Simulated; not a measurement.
WS2 in space group P6_3/mmc (No. 194; W on 2c, S on 4f), DFT-LDA with PAW potentials, all energies at zero smearing, with the estimated change up to a 700 eV cutoff added, with one set of potentials and settings (totals compare only within such a set). Cell of 6 atoms (2 W, 4 S): -23745.064 eV.

```csv
element,reference phase,E (eV/atom)
W,"Im-3m, 1 atoms in the cell",-10130.6821
S,"Fddd, 32 atoms in the cell",-869.4936
```

Formation energy per atom, worked out: (-23745.064 − 2×(-10130.6821) − 4×(-869.4936))/6 = -0.954 eV/atom (-92 kJ per mol of atoms), at 0 K, without zero-point energy or fitted corrections.

Measured, for comparison: ΔH_f (eV/atom) -0.90 [room temperature; 298 K; as given in Amanda Wang, Ryan Kingsbury, Matthew McDermott et al., Scientific Reports (2021), doi:10.1038/s41598-021-94550-5] against -0.95. The calculation is for a static lattice.

The cell was relaxed with LDA under the symmetry of its start; phonons on a q-mesh show no instability. No spin polarisation was allowed. A crystal of weakly bound layers computed without a dispersion correction: the cell and the soft elastic constants depend strongly on that. The references are the lowest solids computed at this level, not always the standard phases. Scalar-relativistic: spin–orbit coupling is off unless named, which matters more the heavier the elements.

Potentials: the earlier of the program's two PAW sets. The files were generated under PBE; for other functionals the program regenerates the frozen cores, and for LDA and PBEsol the local potential too.
